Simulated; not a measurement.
AgBr (rock salt, Fm-3m), the unnamed program at the LDA level (PAW), all energies at zero smearing, with the estimated change up to a 700 eV cutoff added, with one set of potentials and settings (totals compare only within such a set). Cell of 2 atoms (1 Ag, 1 Br): -10152.475 eV.

```tsv
element	reference phase	E (eV/atom)
Ag	P6_3/mmc, 4 atoms in the cell	-7458.1511
Br	Cmce, 4 atoms in the cell	-2693.8442
```

Formation energy per atom, worked out: (-10152.475 − 1×(-7458.1511) − 1×(-2693.8442))/2 = -0.240 eV/atom (-23 kJ per mol of atoms), at 0 K, without zero-point energy or fitted corrections.

Measured, for comparison: ΔH_f (eV/atom) -0.52 [room temperature; 298 K; as given in Amanda Wang, Ryan Kingsbury, Matthew McDermott et al., Scientific Reports (2021), doi:10.1038/s41598-021-94550-5] against -0.24. The calculation is for a static lattice.

The LDA relaxation kept the symmetry of its start; phonons on a q-mesh show no instability. The run is not spin-polarised. The references are the lowest solids computed at this level, not always the standard phases.

Potentials: the later of the program's two PAW sets.
